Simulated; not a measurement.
System: zinc-blende ZnTe. Method: PBE0+SOC (plane waves, PAW).

Run with plane-wave cutoff 460 eV, 6×6×6 k mesh, Fermi–Dirac smearing 0.01 eV, PAW data made under PBE.

The cell has the measured lattice: a = 6.089 Å, b = 6.089 Å, c = 6.089 Å, α = 90.00°, β = 90.00°, γ = 90.00°.

Task: Estimate the band gap that the calculation returns.

Result: 
- band gap: 2.60 eV (on the SCF k mesh) (direct)

Measured, for comparison: band gap 2.43 eV (zero-point renormalisation of 40 meV (experimental, the table's column) added back here, direct; inputs from Miglio et al. (2020), arXiv:2011.12765). Computed (rounded) less measured: band gap +0.17 eV.

Note: cell and atoms aren't relaxed at this level (pressure 1.3 GPa).

Computed values are for the static lattice.
